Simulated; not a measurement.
Input:

Input:
```yaml
crystal:
  lattice:
    - [0.0, 3.0932277782, 3.0932277782]
    - [3.0932277782, 0.0, 3.0932277782]
    - [3.0932277782, 3.0932277782, 0.0]
  atoms:
    - { symbol: In, position: [0.25, 0.25, 0.25] }
    - { symbol: As, position: [0.0, 0.0, 0.0] }
kpoints:
  mp_grid: { grid: [11, 11, 11] }
  band_path:
    path:
      - [[0.0, 0.0, 0.0], [0.5, 0.0, 0.5], [0.625, 0.25, 0.625]]  # Γ-X-U
      - [[0.375, 0.375, 0.75], [0.0, 0.0, 0.0], [0.5, 0.5, 0.5], [0.5, 0.25, 0.75], [0.5, 0.0, 0.5]]  # K-Γ-L-W-X
    npoints: 18
basis: { xc_grid: 2 }
hamiltonian:
  xc: pbe
  pseudopotentials: { kind: paw }
scf:
  n_extra_bands: 8
  convergence: { dr2_threshold: 0.0000000001 }
  occupations: { method: gaussian, width: 0.05 }
checkpoint: { write: metal.run }
output:
  forces: true
  stress: true
  eigenvalues: true
  cutoff_correction: 700 eV
  dos:
    e_range: [-15.0, 12.0]
    de: 0.05
    nscf_kmesh: { grid: [17, 17, 17] }
    projected: { site_lists: { cell: [As, In] } }
```

Output (shortened):

```
Pseudopotential: In, paw, valence charge 13
Pseudopotential: As, paw, valence charge 15
Functional definition: PBE
Crystal: 2 atoms, lattice volume = 59.192 Å³
Basis set: ecut = 420 eV, 1139 PW (Γ), exchange–correlation on 60×60×60 points (8 copies of the dense FFT grid, shifted against one another)
Bands: 22, of which v1, the nominal top of the filled ones, is band 14 counted from 1 (13 counted from 0)
Symmetry: 24 space group operations
Space group: F-43m (ITA 216), of the structure as read, at distance tolerance 3.9e-5 Å
k-points: 56 of 1331 (time reversal used)
SCF iter   1: F=—  HF=-10454.471961 eV  |F-HF|=—  |Δ(HF+E_count)|=         —  Δρ=2.51e-3  dr2=8.33e-3  ethr=1.77e-3  ⟨swp⟩=6.0  Hψ=6175  notcnv=0
preconditioner: auto → none
SCF iter   2: F=—  HF=-10454.469040 eV  |F-HF|=—  |Δ(HF+E_count)|=   2.92e-3  Δρ=1.11e-3  dr2=8.53e-4  ethr=2.98e-5  ⟨swp⟩=2.0  Hψ=2428  notcnv=0  defer=184
SCF iter   3: F=—  HF=-10454.468855 eV  |F-HF|=—  |Δ(HF+E_count)|=   1.85e-4  Δρ=3.09e-4  dr2=8.11e-5  ethr=3.05e-6  ⟨swp⟩=2.0  Hψ=1551  notcnv=0  defer=184
SCF iter   4: F=—  HF=-10454.468914 eV  |F-HF|=—  |Δ(HF+E_count)|=   5.89e-5  Δρ=1.06e-4  dr2=8.00e-6  ethr=2.90e-7  ⟨swp⟩=2.0  Hψ=1273  notcnv=0  defer=184
SCF iter   5: F=—  HF=-10454.468927 eV  |F-HF|=—  |Δ(HF+E_count)|=   1.30e-5  Δρ=3.94e-5  dr2=1.09e-6  ethr=2.86e-8  ⟨swp⟩=2.0  Hψ=1833  notcnv=0  defer=184
SCF iter   6: F=—  HF=-10454.468927 eV  |F-HF|=—  |Δ(HF+E_count)|=   3.15e-7  Δρ=7.82e-6  dr2=2.61e-8  ethr=3.88e-9  ⟨swp⟩=2.0  Hψ=1833  notcnv=0  defer=184
SCF iter   7: F=—  HF=-10454.468927 eV  |F-HF|=—  |Δ(HF+E_count)|=   1.30e-8  Δρ=1.92e-6  dr2=1.52e-9  ethr=9.31e-11  ⟨swp⟩=2.0  Hψ=1833  notcnv=0  defer=184
SCF iter   8: F=—  HF=-10454.468927 eV  |F-HF|=—  |Δ(HF+E_count)|=  9.15e-10  Δρ=6.39e-7  dr2=1.55e-10  ethr=5.43e-12  ⟨swp⟩=2.0  Hψ=1833  notcnv=0  defer=184
SCF iter   9: F=-10454.468927 eV  HF=-10454.468927 eV  |F-HF|=7.28e-12  |Δ(HF+E_count)|=  1.78e-10  Δρ=1.19e-7  dr2=4.84e-12  ethr=1.00e-12  ⟨swp⟩=8.2  Hψ=5810  notcnv=0
SCF 1 converged in 9 iterations: F = -10454.468927 eV  dr2 = 4.84e-12
NSCF: frozen V_eff on 110 k-points
NSCF: frozen V_eff on 165 k-points
SCF converged after 9 iterations
Free energy (F): -10454.468927 eV
Harris-Foulkes:  -10454.468927 eV  (|F-HF|=7.28e-12)
Internal energy: -10454.468866 eV  (E = F + TS)
E sigma→0 (E₀):  -10454.468897 eV
Entropy (-TS):   -0.000060 eV (-0.030 meV/atom)
Estimated correction to a cutoff of 700 eV: -0.002463 eV
Fermi energy:    6.980202 eV
--- Per-component energies (eV) ---
  E_band       = -333.013346
  E_kinetic    = 345.284738
  E_local      = -3366.079305  (includes V_loc(G=0)·N_el)
  E_nonlocal   = -303.383444
  E_hartree    = 1620.500714
  E_xc         = -293.865608
  E_vxc        = -177.699743  (∫ρ·V_xc dr)
  E_paw        = -5990.603051  (= ΣΔE_a)
  E_vpaw       = -72.136940  (= ΣTr[D̂ρ^β])
  E_aug_tail   = 0.000034  (compensation charges beyond the density's cutoff)
  E_ewald      = -2466.322945
  E_smearing   = -0.000060  (= −TS)
  E_closure    =  0.000000  (closes the sum)
  Σ components = -10454.468927   (vs F -10454.468927, Δ=0.00e0)
  [band-id]    e_kinetic+e_local+e_nonlocal+2·e_hartree+e_vxc+e_vpaw+e_augmentation_tail = -333.013230   (vs E_band -333.013346, Δ=1.17e-4)
--- Forces (eV/Å), atoms counted from 1 ---
  atom   1  In     0.00000000     0.00000000     0.00000000
  atom   2  As     0.00000000     0.00000000     0.00000000
  max |Σ_I F_I| component: 2.38e-16 eV/Å
--- Stress (GPa, compression-positive) ---
        0.000029       0.000000       0.000000
        0.000000       0.000029       0.000000
        0.000000       0.000000       0.000029
  P = ⅓ Tr σ = 0.0000 GPa (0.000 kbar)
--- Band table (eV; the first three rows and the last of 56) ---
  k-point 0: bands = ["-27.9387", "-27.9387", "-27.9387", "-27.9326", "-27.9326", "-7.2980", "-7.2980", "-7.2980", "-7.1983", "-7.1983", "-4.4797", "6.4209", "6.9645", "6.9645", "6.9645", "10.8465", "10.8465", "10.8465", "14.2504", "16.5103", "16.5103", "17.3057"]
  k-point 1: bands = ["-27.9387", "-27.9386", "-27.9386", "-27.9326", "-27.9326", "-7.3061", "-7.2955", "-7.2955", "-7.1984", "-7.1984", "-4.4038", "5.4825", "6.8692", "6.8692", "7.6460", "10.8666", "10.9912", "10.9912", "14.7307", "15.9221", "15.9221", "16.9351"]
  k-point 2: bands = ["-27.9387", "-27.9386", "-27.9386", "-27.9326", "-27.9326", "-7.3270", "-7.2891", "-7.2891", "-7.1982", "-7.1982", "-4.1865", "4.2619", "6.6433", "6.6433", "8.0404", "11.2682", "11.3097", "11.3097", "15.3852", "15.4534", "15.4534", "16.9338"]
  k-point 55: bands = ["-27.9387", "-27.9386", "-27.9383", "-27.9326", "-27.9324", "-7.4207", "-7.2590", "-7.2403", "-7.2099", "-7.1915", "-2.7297", "1.5543", "4.1388", "4.6358", "10.4697", "11.3099", "12.0526", "13.2226", "15.9272", "17.7160", "18.7181", "19.2786"]
```

Cost: about 26 core-seconds (a rough figure) on shared cores.

The PBE relaxation kept the symmetry of its start. The measured gap is 0.44 eV (E0, Γ; static lattice; as given in arXiv:2302.06325), which this level misses. Spin–orbit coupling is left out wherever it is not named.

Potentials: the later of the program's two PAW sets.

The program is a plane-wave DFT code.
